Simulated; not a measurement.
# Lattice constant a of zinc-blende InSb: levels of theory against measurement

Reference value: 6.468 Å (measured, static lattice: zero-point anharmonic expansion removed; as tabulated in Mejia-Rodriguez and Trickey (2018), arXiv:1807.09216).

Problem. Which of these levels comes closest to the reference?
(A) PBE-D4
(B) r²SCAN0
(C) r²SCAN
(D) LDA

Solution. D, LDA

```tsv
level (code)	value (Å)	error (%)
LDA	6.450	-0.28
PBE-D4	6.539	+1.10
r²SCAN	6.556	+1.36
r²SCAN0	6.502	+0.53
```

Once the reference is moved by up to 0.10 % (a margin picked here for doubts on the reference and the settings) and values within 0.10 % count as equal, the nearest can be LDA (-0.28 %) or r²SCAN0 (+0.53 %). Among them r²SCAN (+1.36 %) misses by most. Within 2 %: LDA, PBE-D4, r²SCAN, r²SCAN0.

Cutoffs and k meshes differ between the levels. The program's density-functional and Hartree–Fock values are scalar-relativistic unless marked +SOC, with PAW data made under PBE.

Differences are worked out from the printed values.
